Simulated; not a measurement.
In the unnamed program at the PBE level (PAW), BaTiO$_{3}$ in the tetragonal phase (P4mm; Ti on 1b, Ba on 1a, O on 1b, O on 2c) relaxes to a = 3.986 Å, c = 4.200 Å. Against the elements it lies at -298 kJ/mol of atoms, with no fitted shifts.

The Kohn–Sham gap is 1.84 eV (indirect). The valence maximum lies at A and the conduction minimum at Γ. The electron mass is 0.45, 0.45, 9.2 mₑ (principal values). The hole mass is 0.87, 0.87, 26 mₑ (principal values).

An equation-of-state fit gives a bulk modulus of 78.9 GPa.

Measured, for comparison: gap (eV) 3.26 [optical gap; temperature not stated; as given in Jiangang He, Cesare Franchini, Journal of Physics Condensed Matter (2017), arXiv:1706.08159] against 1.84 (no spin–orbit coupling). The calculation is for a static lattice.

The PBE relaxation kept the symmetry of its start. No spin polarisation was allowed. The references are the lowest solids computed at this level, not always the standard phases (solids in place of the gases). Scalar-relativistic: spin–orbit coupling is off unless named, which matters more the heavier the elements.

Potentials: the later of the program's two PAW sets.
